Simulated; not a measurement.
Where PBE holds and where it fails for cubic perovskite KTaO3

Programs: an electronic-structure code.

**Question.** For which of these properties of cubic perovskite KTaO3 does PBE miss the measurement, in which direction and by how much: bulk modulus, band gap, high-frequency dielectric constant, elastic constant C11, elastic constant C44?

**Answer.** PBE is well off the measurement for the bulk modulus (-14.5 %); band gap (-1.56 eV, at least halved by HSE06).  In between, or not called against an uncorrected reference: high-frequency dielectric constant (+17.9 %), elastic constant C11 (-3.9 %), elastic constant C44 (-9.8 %).

```json
[
 {"property": "equilibrium lattice constant a (Å)", "PBE": "4.025", "LDA": "3.952", "PBEsol": "3.985", "r²SCAN": "3.990", "HSE06": "3.986", "reference": "–", "PBE less reference": "–"},
 {"property": "bulk modulus (GPa)", "PBE": "188", "LDA": "218", "PBEsol": "203", "r²SCAN": "209", "HSE06": "212", "reference": "220*", "PBE less reference": "-14.5 %"},
 {"property": "cohesive energy (eV/atom)", "PBE": "6.33", "LDA": "7.43", "PBEsol": "6.75", "r²SCAN": "6.39", "HSE06": "–", "reference": "–", "PBE less reference": "–"},
 {"property": "band gap (eV), at the measured cell, all with SOC", "PBE": "2.08 (indirect)", "LDA": "1.93", "PBEsol": "1.99", "r²SCAN": "2.48", "HSE06": "3.45", "reference": "3.64*", "PBE less reference": "-1.56 eV"},
 {"property": "electronic dielectric constant ε∞", "PBE": "5.41", "LDA": "–", "PBEsol": "–", "r²SCAN": "4.90", "HSE06": "–", "reference": "4.59*", "PBE less reference": "+17.9 %"},
 {"property": "elastic constant C11 (GPa)", "PBE": "414", "LDA": "490", "PBEsol": "453", "r²SCAN": "462", "HSE06": "466", "reference": "431*", "PBE less reference": "-3.9 %"},
 {"property": "elastic constant C44 (GPa)", "PBE": "98.3", "LDA": "101", "PBEsol": "99.5", "r²SCAN": "108", "HSE06": "109", "reference": "109*", "PBE less reference": "-9.8 %"},
 {"property": "Voigt–Reuss–Hill shear modulus (GPa)", "PBE": "122", "LDA": "134", "PBEsol": "129", "r²SCAN": "135", "HSE06": "137", "reference": "–", "PBE less reference": "–"},
 {"property": "enthalpy of formation (eV/atom)", "PBE": "-2.657", "LDA": "-3.020", "PBEsol": "-2.738", "r²SCAN": "-2.928", "HSE06": "-2.739", "reference": "–", "PBE less reference": "–"},
 {"property": "direct gap at Γ (eV), at the measured cell, all with SOC", "PBE": "2.63", "LDA": "2.49", "PBEsol": "2.54", "r²SCAN": "3.07", "HSE06": "4.02", "reference": "–", "PBE less reference": "–"}
]
```

Where no measured value is used, PBE differs from HSE06 by +0.98 % in the lattice constant a; from r²SCAN by -0.06 eV/atom in the cohesive energy; from HSE06 by -10.9 % in the Voigt–Reuss–Hill shear modulus; from HSE06 by +0.082 eV/atom in the formation enthalpy; from HSE06 by -1.39 eV in the direct gap at Γ.

A star marks values at room or unstated temperature without corrections; heat and zero-point motion as a rule enlarge cells and lower moduli and gaps.

Called well off beyond 0.64 eV for the band gap, 50 % for the high-frequency dielectric constant (bounds picked here from the quality of each reference); against an uncorrected reference the bulk modulus is called beyond 10 % where a correction would as a rule widen the miss, else beyond 20 %; against an uncorrected reference the elastic constant C11 is called beyond 10 % where a correction would as a rule widen the miss, else beyond 20 %; against an uncorrected reference the elastic constant C44 is called beyond 10 % where a correction would as a rule widen the miss, else beyond 20 %.

Free atoms are spin-polarised, in the lowest state found; at levels without +SOC their spin–orbit coupling is left out.

Spin–orbit coupling is included in the two gap rows and left out of the other rows.

Differences are worked out from the printed values.

The references are measured values: bulk modulus temperature unstated, band gap temperature unstated, high-frequency dielectric constant room temperature, unchecked, elastic constant C11 temperature unstated, elastic constant C44 temperature unstated.

Unless a row names a cell, each level is at its own relaxed cell.

Density-functional gaps are differences of (generalised) Kohn–Sham levels.

Caveats: exact exchange on metals is sensitive to the k mesh and can open a false gap (HSE06). The program's density-functional and Hartree–Fock values are scalar-relativistic unless marked +SOC, with PAW data made under PBE.

References as tabulated in arXiv:2111.11352; Tinte et al. (1998), arXiv:cond-mat/9809379; Himmetoglu and Janotti (2016), arXiv:1601.06205; Fujii and Sakudo (1976), doi:10.1143/jpsj.41.888.
